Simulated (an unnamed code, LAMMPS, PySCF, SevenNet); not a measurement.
# How well does each level of theory give the equilibrium lattice constant a of zinc-blende GaAs?

Reference value: 5.64 Å (measured, static lattice: zero-point anharmonic expansion removed; as tabulated in Mejia-Rodriguez and Trickey (2018), arXiv:1807.09216).

```json
[
 {"level (code)": "BOP GaAs.bop.table (LAMMPS)", "value (Å)": "5.664"},
 {"level (code)": "SevenNet-l3i5", "value (Å)": "5.753"},
 {"level (code)": "LDA (unnamed code)", "value (Å)": "___"},
 {"level (code)": "PBE (unnamed code)", "value (Å)": "5.745"},
 {"level (code)": "rVV10 (unnamed code)", "value (Å)": "5.779"},
 {"level (code)": "r²SCAN+rVV10 (unnamed code)", "value (Å)": "5.646"},
 {"level (code)": "r²SCANh (unnamed code)", "value (Å)": "___"},
 {"level (code)": "Hartree–Fock (unnamed code)", "value (Å)": "5.755"},
 {"level (code)": "MP2 (PySCF)", "value (Å)": "___"}
]
```

Q: Complete the blanks.

A: 
- LDA (unnamed code), value (Å): 5.603
- r²SCANh (unnamed code), value (Å): 5.655
- MP2 (PySCF), value (Å): 5.698 ± 0.02

Errors against the reference: BOP GaAs.bop.table +0.43 %, SevenNet-l3i5 +2.00 %, LDA -0.66 %, PBE +1.86 %, rVV10 +2.46 %, r²SCAN+rVV10 +0.11 %, r²SCANh +0.27 %, Hartree–Fock +2.04 %, MP2 +1.03 %.

Of the ranked levels r²SCAN+rVV10 (+0.11 %) comes nearest. Among them rVV10 (+2.46 %) misses by most.

A ± on a computed value is a rough bar: the spread of its extrapolation, a floor set from checks against published values, or a statistical error. Cutoffs and k meshes differ between the levels. The unnamed code's density-functional and Hartree–Fock values are scalar-relativistic unless marked +SOC, with PAW data made under PBE.

Empirical potentials (BOP GaAs.bop.table) are fitted to chosen data: where that held the value shown, agreement is built in, and what lay outside the fit can be far off. Machine-learned potentials (SevenNet-l3i5) are trained on DFT data: a solid inside that data is no test of them.

Differences are worked out from the printed values.
